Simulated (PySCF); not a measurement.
# B2PLYP/aug-cc-pVDZ run of HNO3 (peroxynitrous acid)

Aim: the vertical singlet–triplet gap of HNO3 (peroxynitrous acid) at B2PLYP/aug-cc-pVDZ, from 2 runs. The job is set up through a Python script.

The results are computed with PySCF 2.14.0.

## (1) Starting point

The species is HNO3 (5 atoms), meant as a singlet with charge 0. SMILES: `O=NOO`. Geometry: relaxed at GFN2-xTB. This is one conformer, not always the lowest.

Bond lengths: O1–N2 1.201 Å, N2–O3 1.273 Å, O3–O4 1.436 Å, O4–H5 0.984 Å. Angles: O1–N2–O3 119.9°, N2–O3–O4 119.3°, O3–O4–H5 102.4°.

## (2) A single-point energy at B2PLYP/aug-cc-pVDZ

calc.py reads:

```python
# peroxynitrous acid
from pyscf import gto, dft, mp

molecule = gto.Mole()
molecule.atom = '''
O      0.065910    -0.913420     1.047340
N     -0.887330    -0.616080     0.379900
O     -0.768700     0.249290    -0.545570
O      0.510450     0.860430    -0.776300
H      1.079670     0.419780    -0.105350
'''
molecule.max_memory = 1860
molecule.basis = 'aug-cc-pvdz'
molecule.verbose = 4
molecule.build()

myscf = dft.RKS(molecule)
myscf.xc = '0.53*HF + 0.47*B88, 0.73*LYP'
myscf.conv_tol = 1e-10
myscf.grids.level = 1
myscf.kernel()
if not myscf.converged:
    myscf = myscf.newton().run(myscf.mo_coeff, myscf.mo_occ)

pt = mp.MP2(myscf, frozen=4).run()
e_tot = myscf.e_tot + 0.27 * pt.e_corr
print('PT2 part  %.8f' % (0.27 * pt.e_corr))
print(f'total energy: {e_tot:.8f} hartree')
```

Command:

```bash
$ OMP_NUM_THREADS=1 python calc.py
```

What it wrote:

```text
PySCF version 2.14.0

[INPUT] num. atoms = 5
[INPUT] num. electrons = 32
[INPUT] charge = 0
[INPUT] spin (= nelec alpha-beta = 2S) = 0
[INPUT] symmetry False subgroup None
[INPUT] Mole.unit = angstrom
[INPUT] Symbol           X                Y                Z      unit          X                Y                Z       unit  Magmom
[INPUT]  1 O      0.065910000000  -0.913420000000   1.047340000000 AA    0.124551848870  -1.726113636700   1.979185759302 Bohr   0.0
[INPUT]  2 N     -0.887330000000  -0.616080000000   0.379900000000 AA   -1.676810682110  -1.164222470822   0.717906954722 Bohr   0.0
[INPUT]  3 O     -0.768700000000   0.249290000000  -0.545570000000 AA   -1.452632471953   0.471089825593  -1.030977881779 Bohr   0.0
[INPUT]  4 O      0.510450000000   0.860430000000  -0.776300000000 AA    0.964610700284   1.625977049360  -1.466994390500 Bohr   0.0
[INPUT]  5 H      1.079670000000   0.419780000000  -0.105350000000 AA    2.040280604909   0.793269232570  -0.199082647223 Bohr   0.0

nuclear repulsion = 123.36913817841
number of shells = 37
number of NR pGTOs = 151
number of NR cGTOs = 101
basis = aug-cc-pvdz
ecp = {}

******** <class 'pyscf.dft.rks.RKS'> ********
method = RKS
initial guess = minao
damping factor = 0
level_shift factor = 0
DIIS = <class 'pyscf.scf.diis.CDIIS'>
diis_start_cycle = 1
diis_space = 8
diis_damp = 0
SCF conv_tol = 1e-10
SCF conv_tol_grad = None
SCF max_cycles = 50
direct_scf = True
direct_scf_tol = 1e-13
XC library pyscf.dft.libxc version 7.0.0
    S. Lehtola, C. Steigemann, M. J.T. Oliveira, and M. A.L. Marques.,  SoftwareX 7, 1–5 (2018)
XC functionals = 0.53*HF + 0.47*B88, 0.73*LYP
    A. D. Becke.,  Phys. Rev. A 38, 3098 (1988)
    C. Lee, W. Yang, and R. G. Parr.,  Phys. Rev. B 37, 785 (1988)
    B. Miehlich, A. Savin, H. Stoll, and H. Preuss.,  Chem. Phys. Lett. 157, 200 (1989)
radial grids:
    Treutler-Ahlrichs [JCP 102, 346 (1995); DOI:10.1063/1.469408] (M4) radial grids

becke partition: Becke, JCP 88, 2547 (1988); DOI:10.1063/1.454033
pruning grids: <function nwchem_prune>
grids dens level: 1
symmetrized grids: False
atomic radii adjust function: <function treutler_atomic_radii_adjust>
small_rho_cutoff = 0
Set gradient conv threshold to 1e-05
Initial guess from minao.
tot grids = 23136
init E= -281.051971379813
  HOMO = -0.294908245790287  LUMO = -0.0684506933542597  gap/eV = 6.16222
cycle= 1 E= -280.2441475867  delta_E= 0.808  |g|= 0.884  |ddm|= 2.58
  HOMO = -0.368928963850077  LUMO = -0.115777129857413  gap/eV = 6.88861
cycle= 2 E= -280.02368326242  delta_E= 0.22  |g|= 1.45  |ddm|= 1.44
  HOMO = -0.402588350906266  LUMO = -0.051336382091197  gap/eV = 9.55805
cycle= 3 E= -280.393944040802  delta_E= -0.37  |g|= 0.16  |ddm|= 0.933
  HOMO = -0.379292908245181  LUMO = -0.0267476130698254  gap/eV = 9.59325
cycle= 4 E= -280.397589888662  delta_E= -0.00365  |g|= 0.101  |ddm|= 0.175
  HOMO = -0.385890472291533  LUMO = -0.0281113400339503  gap/eV = 9.73567
cycle= 5 E= -280.399569064477  delta_E= -0.00198  |g|= 0.0163  |ddm|= 0.0804
  HOMO = -0.387952889912011  LUMO = -0.0280889852157262  gap/eV = 9.79240
cycle= 6 E= -280.399667528508  delta_E= -9.85e-05  |g|= 0.0052  |ddm|= 0.0227
  HOMO = -0.387691838612082  LUMO = -0.0272830968652968  gap/eV = 9.80722
cycle= 7 E= -280.399682426001  delta_E= -1.49e-05  |g|= 0.00214  |ddm|= 0.0119
  HOMO = -0.38796399365894  LUMO = -0.0274548911372969  gap/eV = 9.80995
cycle= 8 E= -280.399684254995  delta_E= -1.83e-06  |g|= 0.000991  |ddm|= 0.00427
  HOMO = -0.388068328165326  LUMO = -0.0275236639013352  gap/eV = 9.81092
cycle= 9 E= -280.399684466722  delta_E= -2.12e-07  |g|= 0.000318  |ddm|= 0.00098
  HOMO = -0.38803699158948  LUMO = -0.0274679321299667  gap/eV = 9.81158
cycle= 10 E= -280.399684499421  delta_E= -3.27e-08  |g|= 7.21e-05  |ddm|= 0.000502
  HOMO = -0.388045897358313  LUMO = -0.0274747418202512  gap/eV = 9.81164
cycle= 11 E= -280.399684501006  delta_E= -1.58e-09  |g|= 1.41e-05  |ddm|= 0.000105
  HOMO = -0.388047092459785  LUMO = -0.0274766482541233  gap/eV = 9.81162
cycle= 12 E= -280.399684501072  delta_E= -6.59e-11  |g|= 1.19e-05  |ddm|= 2.19e-05
  HOMO = -0.388047598953843  LUMO = -0.0274763908311586  gap/eV = 9.81164
cycle= 13 E= -280.399684501108  delta_E= -3.6e-11  |g|= 1.75e-06  |ddm|= 1.64e-05
  HOMO = -0.388047689433842  LUMO = -0.0274765652503701  gap/eV = 9.81164
Extra cycle  E= -280.399684501106  delta_E= 1.48e-12  |g|= 2.27e-06  |ddm|= 2.83e-06
converged SCF energy = -280.399684501106

******** <class 'pyscf.mp.mp2.RMP2'> ********
nocc = 12, nmo = 97
frozen orbitals 4
E(RMP2) = -281.381935773349  E_corr = -0.982251272242438
E(SCS-RMP2) = -281.341903565231  E_corr = -0.942219064124949
E_corr(same-spin) = -0.27286437988382
E_corr(oppo-spin) = -0.709386892358619
PT2 part  -0.26520784
total energy: -280.66489234 hartree
```

Run time: 4.8 s. Hardware: 1 thread of Arm Neoverse V1, shared host; peak memory 0.3 GiB.

## (3) The triplet at the same level

mol.xyz reads:

```xyz
5
HNO3
O      0.065910    -0.913420     1.047340
N     -0.887330    -0.616080     0.379900
O     -0.768700     0.249290    -0.545570
O      0.510450     0.860430    -0.776300
H      1.079670     0.419780    -0.105350
```

calc.py reads:

```python
from pyscf import gto, dft, mp

mol = gto.M(
    atom='mol.xyz',
    basis='aug-cc-pvdz',
    max_memory=1860,
    spin=2,
    verbose=3,
    charge=0,
)

calc0 = dft.UKS(mol)
calc0.xc = '0.53*HF + 0.47*B88, 0.73*LYP'
calc0.conv_tol = 1e-10
calc0.grids.level = 1
calc0.kernel()
if not calc0.converged:
    calc0 = calc0.newton().run(calc0.mo_coeff, calc0.mo_occ)

pt = mp.MP2(calc0, frozen=4).run()
etot = calc0.e_tot + 0.27 * pt.e_corr
print('PT2 part  %.8f' % (0.27 * pt.e_corr))
print('E(%s) = %.9f' % ('B2PLYP', etot))
```

Command:

```bash
$ OMP_NUM_THREADS=1 python calc.py
```

What it wrote:

```text
WARN: HOMO -0.0684506933542597 >= LUMO -0.294908245790289

converged SCF energy = -280.303527921902  <S^2> = 2.0181402  2S+1 = 3.0120692
E(UMP2) = -281.198985662621  E_corr = -0.895457740718699
E(SCS-UMP2) = -281.158857133918  E_corr = -0.85532921201577
PT2 part  -0.24177359
E(B2PLYP) = -280.545301512
```

Wall time 11 s (1 thread of Arm Neoverse V1, shared host); peak memory 0.3 GiB.

## (4) Outcome

At B2PLYP/aug-cc-pVDZ, 4 core orbitals frozen:

| quantity | value |
| --- | --- |
| singlet: total energy | -280.66489 Eh |
| singlet: dipole moment (SCF part) | 0.86 D |
| singlet: HOMO energy (SCF part's orbitals) | -10.56 eV |
| singlet: LUMO energy (SCF part's orbitals) | -0.75 eV |
| singlet: HOMO–LUMO gap (SCF part's orbitals) | 9.81 eV |
| triplet: total energy | -280.54530 Eh |
| triplet: dipole moment (SCF part) | 1.15 D |
| triplet: HOMO energy (SCF part's orbitals) (highest over α and β) | -7.71 eV |
| triplet: LUMO energy (SCF part's orbitals) (lowest over α and β) | -3.43 eV |
| triplet: ⟨S²⟩ | 2.018 |
| vertical energy of the triplet above the singlet | 3.254 eV |

In words: At this shape the triplet lies 3.25 eV (75 kcal/mol) above the singlet. Mulliken charges (singlet) run from -0.47 on O1 to +0.60 on N2; in a basis this large or diffuse they mean little.
